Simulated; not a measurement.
Task: MoS2 in space group P6_3/mmc (No. 194; Mo on 2c, S on 4f) is relaxed with plane-wave PAW r²SCAN+D4. What lattice parameters of the conventional cell result?

Result: a = 3.174 Å, c = 12.487 Å.

Task: Give the free coordinates with the occupied sites.

Result: In one choice of origin and axes:

```tsv
atom	site	symmetry	x	y	z
Mo	2c	-6m2	0.3333	0.6667	0.2500
S	4f	3m.	0.6667	0.3333	0.1256
```

Task: Is it a metal or does it have a gap at this level?

Result: A gap of 1.06 eV, indirect.

Measured, for comparison: gap (eV) 1.23 [bulk 2H; room temperature; as given in Carlos M. O. Bastos, Rafael Besse, Juarez L. F. Da Silva et al., Physical Review Materials (2019), arXiv:1903.08112] against 1.06; a (Å) 3.160 [room temperature; 300 K; as given in arXiv:1605.07067] against 3.174; c (Å) 12.294 [room temperature; 300 K; as given in arXiv:1605.07067] against 12.487. The calculation is for a static lattice.

The r²SCAN+D4 relaxation kept the symmetry of its start. No spin polarisation was allowed. Scalar-relativistic: spin–orbit coupling is off unless named, which matters more the heavier the elements.

Potentials: the later of the program's two PAW sets.
